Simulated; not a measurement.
Species: PH2, charge 0, doublet. PH2 (SMILES [PH2], doublet).
B3LYP-D3(BJ)/def2-TZVP minimum from the program:
```xyz
3

P      0.0052    -0.0015     0.1165
H     -0.0501     1.0329    -0.8596
H     -0.0274    -1.0099    -0.8876
```
Charge 0, spin multiplicity 2.

Total energies in hartree. UHF or UKS for unpaired electrons; spin-orbit terms are left out. Correlated methods leave the cores frozen. No relativity. Where a partner has so few electrons that a lower coupled-cluster level is exact, that level stands in.

| species | HF/cc-pV(T+d)Z | CCSD(T)/cc-pV(T+d)Z | HF/cc-pV(Q+d)Z | CCSD(T)/cc-pV(Q+d)Z | CCSDT(Q)/cc-pV(Q+d)Z |
|---|---|---|---|---|---|
| 1: PH2 (SMILES [PH2], doublet) | -341.88871 | -342.05854 | -341.89218 | -342.07094 | -342.07210 |
| 2: P (quartet) | -340.71631 | -340.82157 | -340.71872 | -340.82830 | -340.82921 |
| 3: H (doublet) | -0.49981 | -0.49981 | -0.49995 | -0.49995 | -0.49995 |

**Question.** Work out the enthalpy of formation at 298 K (by atomisation, with harmonic B3LYP-D3(BJ) thermal terms and the atoms' measured values of the G2/97 table; no spin-orbit terms) in kJ/mol: take Hartree-Fock from cc-pV(Q+d)Z, extrapolate the CCSD(T) correlation energy as X^-3 (X = 3, 4), and add CCSDT(Q) - CCSD(T) in cc-pV(Q+d)Z. The further terms named in the bracket sum to +0.29665 hartree. 1 hartree = 2625.5 kJ/mol.

**Answer.** 
Species 1: correlation (64·(-0.17876) - 27·(-0.16983))/37 = -0.18528; step -0.00116; E1 = -341.89218 + (-0.18528) + (-0.00116) = -342.07862
Species 2: correlation (64·(-0.10958) - 27·(-0.10526))/37 = -0.11273; step -0.00091; E2 = -340.71872 + (-0.11273) + (-0.00091) = -340.83236
Species 3: correlation (64·(0.00000) - 27·(0.00000))/37 = 0.00000; step +0.00000; E3 = -0.49995 + (0.00000) + (+0.00000) = -0.49995
+1·E1 -1·E2 -2·E3 +0.29665 = 0.05029 hartree = 132.0 kJ/mol. Measured: 33.1 kcal/mol, 138.5 kJ/mol (G2/97 table in ASE (Curtiss et al.)). The composite differs from it by -6.4 kJ/mol; core, relativistic and spin-orbit terms are not in it.
